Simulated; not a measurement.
## CoP, first-principles data

CoP:
```yaml
crystal:
  lattice:
    - [5.00321, 0.00000, 0.00000]
    - [0.00000, 3.23229, 0.00000]
    - [0.00000, 0.00000, 5.46818]
  atoms:
    - { symbol: Co, position: [0.50166, 0.25000, 0.69540] }
    - { symbol: Co, position: [0.49834, 0.75000, 0.30460] }
    - { symbol: Co, position: [0.99834, 0.75000, 0.19540] }
    - { symbol: Co, position: [0.00166, 0.25000, 0.80460] }
    - { symbol: P, position: [0.69011, 0.25000, 0.08269] }
    - { symbol: P, position: [0.30989, 0.75000, 0.91731] }
    - { symbol: P, position: [0.80989, 0.75000, 0.58269] }
    - { symbol: P, position: [0.19011, 0.25000, 0.41731] }
```

Space group Pnma (No. 62); conventional cell a = 5.0032 Å, b = 3.2323 Å, c = 5.4682 Å, α = 90.00°, β = 90.00°, γ = 90.00°.

Method: PBEsol (plane waves, PAW). Geometry: relaxed at this level of theory. Other levels are named where they apply.

### Cell and energy

```
Item                                                          Result
-----------------------------------------------------  -------------
Volume per atom                                             11.05 Å³
Density                                                   6.75 g/cm³
Formation energy from the elements (no fitted shifts)  -0.72 eV/atom
```

### Electronic structure

```
Item                                                                        Result
------------------------------------  --------------------------------------------
Electronic character                                             metallic (no gap)
Density of states at the Fermi level  0.49 states/eV per atom (mean over ±0.08 eV)
```

### Mechanics

```
Property                                                                                                                                 Result
--------------------------------------------  -------------------------------------------------------------------------------------------------
Bulk modulus (Birch–Murnaghan fit)                                                                                                      220 GPa
Pressure derivative B′                                                                                                                      4.7
Elastic constants (relaxed ions, GPa)         C11 = 390, C22 = 327, C33 = 352, C12 = 163, C13 = 136, C23 = 157, C44 = 124, C55 = 149, C66 = 132
Mechanical stability                                                                                     stable (all eigenvalues of C positive)
Hill bulk and shear moduli                                                                                                      220 and 120 GPa
Young's modulus                                                                                                                         304 GPa
Poisson's ratio                                                                                                                            0.27
Debye temperature from the elastic constants                                                                                              627 K
```

### Phonons

```
Property                                        Value
-----------------------------  ----------------------
Highest zone-centre frequency                446 cm⁻¹
Zone-centre stability          no imaginary mode at Γ
```

Measured values beside these (the calculation is for a static lattice, so differences also hold thermal and zero-point effects unless the basis says static lattice):

| quantity | measured | PBEsol | basis and source |
|---|---|---|---|
| ΔH_f (eV/atom) | -0.65 | -0.72 | room temperature; 298 K; as given in Amanda Wang, Ryan Kingsbury, Matthew McDermott et al., Scientific Reports (2021), doi:10.1038/s41598-021-94550-5 |

The first step of the workflow began from a Materials Project structure, measured or hypothetical; the Crystallography Open Database files this formula in space group No. 62, but the cells were not matched. Whether it is the stable phase at ambient conditions was not checked. Symmetry was held in the PBEsol relaxation. The run is not spin-polarised. As this level gives no gap, shear constants depend on the k-mesh and smearing (Fermi–Dirac, 0.1 eV here). As this level gives no gap, phonon frequencies hold no LO–TO term and depend on the k-mesh and smearing (Fermi–Dirac, 0.1 eV here). On the denser mesh and wider smearing of the elastic run this cell carries a stress of 0.5 GPa. The references are the lowest solids computed at this level, not always the standard phases.

Potentials: the later of the program's two PAW sets.
